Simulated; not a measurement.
# C3H4N2: one molecule under many settings, part 2 of 2

Gaussian basis; the settings change from run to run.

## 7. BHLYP/x2c-TZVPPall

Contents of in.yaml:

```yaml
crystal:
  periodic: [false, false, false]
  atoms:
    - {symbol: N, position_ang: [-0.156651, 0.357380, -1.927724]}
    - {symbol: C, position_ang: [0.018434, 0.024446, -0.730608]}
    - {symbol: C, position_ang: [0.664176, -0.995168, 0.145287]}
    - {symbol: C, position_ang: [-0.118754, 0.146452, 0.699828]}
    - {symbol: N, position_ang: [-0.511122, 0.672756, 1.769238]}
    - {symbol: H, position_ang: [-0.721750, 1.207116, -1.985201]}
    - {symbol: H, position_ang: [0.227482, -1.992414, 0.188738]}
    - {symbol: H, position_ang: [1.748767, -0.978284, 0.247592]}
    - {symbol: H, position_ang: [-1.062081, 1.511616, 1.575650]}
basis:
  gaussian: {orbitals: x2c-TZVPPall}
hamiltonian: {xc: {name: BHLYP}}
output: {forces: true}
```

Command:

```console
dft run in.yaml --threads 2 --pin off --events-out ev --progress --plain --max-ram 4352MiB
```

The program printed, cut to the lines that bear on the results:

```text
Functional definition: BHLYP
  name "BHLYP"
  cite "Becke, J. Chem. Phys. 98, 1372 (1993) doi:10.1063/1.464304"
  cite "Becke, Phys. Rev. A 38, 3098 (1988) doi:10.1103/PhysRevA.38.3098"
  cite "Lee, Yang & Parr, Phys. Rev. B 37, 785 (1988) doi:10.1103/PhysRevB.37.785"
[...]
1237 factors; their error is unknown
[...]
mean field -6154.27868846 eV, -226.1655702812 hartree, gradient 3.9e-5 eV, S^2 0.000000; 0 other end points of the search recorded, 0 dependent functions left out
[...]
reference -6154.27884304 eV, -226.1655759617 hartree; 18, 18 occupied and 193, 193 virtual orbitals, 1237 factors
Total energy: -6154.27884304 eV, -226.1655759617 hartree
Relativity: scalar
Atom 0 at    -0.156651     0.357380    -1.927724 Å, force    -0.182096     0.221419     0.797289 eV/Å
Atom 1 at     0.018434     0.024446    -0.730608 Å, force    -0.018837     0.061098    -0.558207 eV/Å
Atom 2 at     0.664176    -0.995168     0.145287 Å, force     0.074216    -0.113974     0.016847 eV/Å
Atom 3 at    -0.118754     0.146452     0.699828 Å, force    -0.121681     0.154270     0.526351 eV/Å
Atom 4 at    -0.511122     0.672756     1.769238 Å, force    -0.020606     0.084976    -0.842915 eV/Å
Atom 5 at    -0.721750     1.207116    -1.985201 Å, force     0.253481    -0.376737     0.006625 eV/Å
Atom 6 at     0.227482    -1.992414     0.188738 Å, force     0.125981     0.328669    -0.017450 eV/Å
Atom 7 at     1.748767    -0.978284     0.247592 Å, force    -0.350886     0.011697    -0.033156 eV/Å
Atom 8 at    -1.062081     1.511616     1.575650 Å, force     0.240428    -0.371418     0.104617 eV/Å
Dipole moment:    -0.102352     0.154729    -0.023015 e Å
```

It took 3.9 s on 2 threads of Arm Neoverse V2, shared host.

Largest force 0.847 eV/Å, dipole 0.90 D.

## 8. wPBEh/aug-cc-pVTZ

This run has atoms shaken by 0.03 Å.

Contents of in.yaml:

```yaml
crystal:
  periodic: [false, false, false]
  atoms:
    - {symbol: N, position_ang: [-0.153960, 0.300598, -1.935934]}
    - {symbol: C, position_ang: [-0.012966, 0.033148, -0.734860]}
    - {symbol: C, position_ang: [0.646566, -0.942388, 0.072295]}
    - {symbol: C, position_ang: [-0.052562, 0.164973, 0.687434]}
    - {symbol: N, position_ang: [-0.496269, 0.707120, 1.778051]}
    - {symbol: H, position_ang: [-0.753190, 1.212497, -2.031005]}
    - {symbol: H, position_ang: [0.300347, -2.019407, 0.189349]}
    - {symbol: H, position_ang: [1.709450, -0.945890, 0.262610]}
    - {symbol: H, position_ang: [-1.050324, 1.520309, 1.592492]}
basis:
  gaussian: {orbitals: aug-cc-pVTZ}
hamiltonian: {xc: {name: wPBEh}}
output: {forces: true}
```

The command is unchanged.

The program printed, cut to the lines that bear on the results:

```text
Functional definition: wPBEh
  name "wPBEh"
  cite "Heyd, Scuseria & Ernzerhof, J. Chem. Phys. 118, 8207 (2003) doi:10.1063/1.1564060"
  cite "Krukau, Vydrov, Izmaylov & Scuseria, J. Chem. Phys. 125, 224106 (2006) doi:10.1063/1.2404663"
  cite "Heyd & Scuseria, J. Chem. Phys. 120, 7274 (2004) doi:10.1063/1.1668634"
  cite "Ernzerhof & Perdew, J. Chem. Phys. 109, 3313 (1998) doi:10.1063/1.476928"
  cite "Perdew, Burke & Ernzerhof, Phys. Rev. Lett. 77, 3865 (1996) doi:10.1103/PhysRevLett.77.3865"
  parent pbe
[...]
1257 factors; their error is unknown
137 factors; integrals over basis functions are off by at most 1.1e-6 eV
[...]
mean field -6148.17004970 eV, -225.9410819470 hartree, gradient 5.1e-5 eV, S^2 0.000000; 0 other end points of the search recorded, 0 dependent functions left out
[...]
reference -6148.17010979 eV, -225.9410841553 hartree; 18, 18 occupied and 304, 304 virtual orbitals, 1257 factors
Total energy: -6148.17010979 eV, -225.9410841553 hartree
Atom 0 at    -0.153960     0.300598    -1.935934 Å, force    -1.990943     2.628744    -1.540604 eV/Å
Atom 1 at    -0.012966     0.033148    -0.734860 Å, force     0.405533     0.523039    -0.275364 eV/Å
Atom 2 at     0.646566    -0.942388     0.072295 Å, force     0.982915    -3.437646     1.888123 eV/Å
Atom 3 at    -0.052562     0.164973     0.687434 Å, force    -2.533097     1.945334     2.514331 eV/Å
Atom 4 at    -0.496269     0.707120     1.778051 Å, force     1.563946    -1.930131    -1.596997 eV/Å
Atom 5 at    -0.753190     1.212497    -2.031005 Å, force     1.343076    -1.931093     0.077853 eV/Å
Atom 6 at     0.300347    -2.019407     0.189349 Å, force    -0.001486     1.356145    -0.202207 eV/Å
Atom 7 at     1.709450    -0.945890     0.262610 Å, force     0.571016     0.200960    -0.494793 eV/Å
Atom 8 at    -1.050324     1.520309     1.592492 Å, force    -0.340960     0.644648    -0.370342 eV/Å
Dipole moment:    -0.064855     0.117404    -0.031659 e Å
```

It took 9.5 s on 2 threads of Arm Neoverse V2, shared host; peak memory 1.1 GiB.

Largest force 4.065 eV/Å, dipole 0.66 D.

## 9. CAM-B3LYP/aug-pcseg-2

This run has D3(BJ) dispersion.

Contents of in.yaml:

```yaml
crystal:
  periodic: [false, false, false]
  atoms:
    - {symbol: N, position_ang: [-0.156651, 0.357380, -1.927724]}
    - {symbol: C, position_ang: [0.018434, 0.024446, -0.730608]}
    - {symbol: C, position_ang: [0.664176, -0.995168, 0.145287]}
    - {symbol: C, position_ang: [-0.118754, 0.146452, 0.699828]}
    - {symbol: N, position_ang: [-0.511122, 0.672756, 1.769238]}
    - {symbol: H, position_ang: [-0.721750, 1.207116, -1.985201]}
    - {symbol: H, position_ang: [0.227482, -1.992414, 0.188738]}
    - {symbol: H, position_ang: [1.748767, -0.978284, 0.247592]}
    - {symbol: H, position_ang: [-1.062081, 1.511616, 1.575650]}
basis:
  gaussian: {orbitals: aug-pcseg-2}
hamiltonian: {xc: {name: CAM-B3LYP}, dispersion: d3bj}
output: {forces: true}
```

Same command.

The program printed, cut to the lines that bear on the results:

```text
Functional definition: CAM-B3LYP
  name "CAM-B3LYP"
  cite "Yanai, Tew & Handy, Chem. Phys. Lett. 393, 51 (2004) doi:10.1016/j.cplett.2004.06.011"
  cite "Iikura, Tsuneda, Yanai & Hirao, J. Chem. Phys. 115, 3540 (2001) doi:10.1063/1.1383587"
  cite "Becke, Phys. Rev. A 38, 3098 (1988) doi:10.1103/PhysRevA.38.3098"
  cite "Lee, Yang & Parr, Phys. Rev. B 37, 785 (1988) doi:10.1103/PhysRevB.37.785"
  cite "Vosko, Wilk & Nusair, Can. J. Phys. 58, 1200 (1980) doi:10.1139/p80-159"
[...]
  # Exact exchange under (alpha + beta erf(omega r))/r, Becke's under what is left of 1/r.
[...]
1216 factors; their error is unknown
615 factors; integrals over basis functions are off by at most 3.3e-5 eV
[...]
mean field -6152.24721486 eV, -226.0909150031 hartree, gradient 2.7e-5 eV, S^2 0.000000; 0 other end points of the search recorded, 0 dependent functions left out
[...]
Total energy: -6152.37234023 eV, -226.0955132755 hartree
Atom 0 at    -0.156651     0.357380    -1.927724 Å, force    -0.072669     0.084506     0.344177 eV/Å
Atom 1 at     0.018434     0.024446    -0.730608 Å, force     0.018398    -0.008902    -0.318654 eV/Å
Atom 2 at     0.664176    -0.995168     0.145287 Å, force     0.076393    -0.117113     0.017325 eV/Å
Atom 3 at    -0.118754     0.146452     0.699828 Å, force    -0.041152     0.045596     0.313323 eV/Å
Atom 4 at    -0.511122     0.672756     1.769238 Å, force    -0.001341     0.027501    -0.360872 eV/Å
Atom 5 at    -0.721750     1.207116    -1.985201 Å, force     0.063113    -0.088740    -0.044726 eV/Å
Atom 6 at     0.227482    -1.992414     0.188738 Å, force     0.038351     0.125099    -0.008362 eV/Å
Atom 7 at     1.748767    -0.978284     0.247592 Å, force    -0.130048     0.013701    -0.012276 eV/Å
Atom 8 at    -1.062081     1.511616     1.575650 Å, force     0.048955    -0.081648     0.070065 eV/Å
Dipole moment:    -0.096797     0.146316    -0.021764 e Å
```

Wall time 12 s (2 threads of Arm Neoverse V2, shared host); peak memory 1.2 GiB.

Largest force 0.362 eV/Å, dipole 0.85 D.

## 10. r2SCAN50/def2-mTZVPP

This run has unrestricted orbitals.

in.yaml: that of step 9 with these lines changed.

```diff
@@ -13,4 +13,4 @@
 basis:
-  gaussian: {orbitals: aug-pcseg-2}
-hamiltonian: {xc: {name: CAM-B3LYP}, dispersion: d3bj}
-output: {forces: true}
+  gaussian: {orbitals: def2-mTZVPP}
+magnetization: {spin_polarized: true, initial_magnetization: 0}
+hamiltonian: {xc: {name: r2SCAN50}}
```

Launched as before.

The program printed, cut to the lines that bear on the results:

```text
Functional definition: r2SCAN50
  name "r2SCAN50"
  cite "Bursch, Neugebauer, Ehlert & Grimme, J. Chem. Phys. 156, 134105 (2022) doi:10.1063/5.0086040"
  cite "Furness, Kaplan, Ning, Perdew & Sun, J. Phys. Chem. Lett. 11, 8208 (2020) doi:10.1021/acs.jpclett.0c02405"
  cite "Furness, Kaplan, Ning, Perdew & Sun, J. Phys. Chem. Lett. 11, 9248 (2020) doi:10.1021/acs.jpclett.0c03077"
  parent r2scan
[...]
1257 factors; their error is unknown
[...]
mean field -6149.66739958 eV, -225.9961085402 hartree, gradient 1.5e-5 eV, S^2 0.000000; 1 other end points of the search recorded, 0 dependent functions left out
reference -6149.66740495 eV, -225.9961087378 hartree; 18, 18 occupied and 107, 107 virtual orbitals, 1257 factors
Total energy: -6149.66740495 eV, -225.9961087378 hartree
```

It took 11 s on 2 threads of Arm Neoverse V2, shared host; peak memory 0.51 GiB.

⟨S²⟩ 0.000.

## 11. All runs side by side

```tsv
level	charge	multiplicity	geometry	functions	energy (eV)	time
r2SCAN0/def2-TZVPD	0	1	relaxed	221	-6150.921	15 s
B3LYP/6-31++G**	0	1	scaled	119	-6150.578	2 s
B2PLYP/def2-TZVPP	-1	2	relaxed	211	-6150.351	23 s
PBE0-DH/aug-cc-pVTZ	0	1	shaken	322	-6147.607	14 s
PBE0-DH/def2-TZVPP	0	3	relaxed	211	-6145.465	30 s
BHLYP/x2c-TZVPPall	0	1	relaxed	211	-6154.279	3.9 s
wPBEh/aug-cc-pVTZ	0	1	shaken	322	-6148.170	9.5 s
CAM-B3LYP/aug-pcseg-2	0	1	relaxed	322	-6152.372	12 s
r2SCAN50/def2-mTZVPP	0	1	relaxed	125	-6149.667	11 s
```

## 12. What came out

The summary covers parts 1 to 2.

```
                                         quantity                     value
                                             runs                         9
                                         quickest      B3LYP/6-31++G**, 2 s
                                          slowest  PBE0-DH/def2-TZVPP, 30 s
spread of total energies, same state and geometry                    4.6 eV
                  dipole, same state and geometry            0.85 to 0.90 D
```

What this shows: PBE0-DH/def2-TZVPP took 15 times as long as B3LYP/6-31++G**. The jobs differ in tasks and options as well as level. The totals spread over 5 eV; they can't be compared across methods or bases. At the PBE0-D4/def2-TZVP geometry and in the same state, runs without warnings or point charges leave forces up to 0.85 eV/Å (BHLYP/x2c-TZVPPall), against 10.9 eV/Å where the atoms were moved.
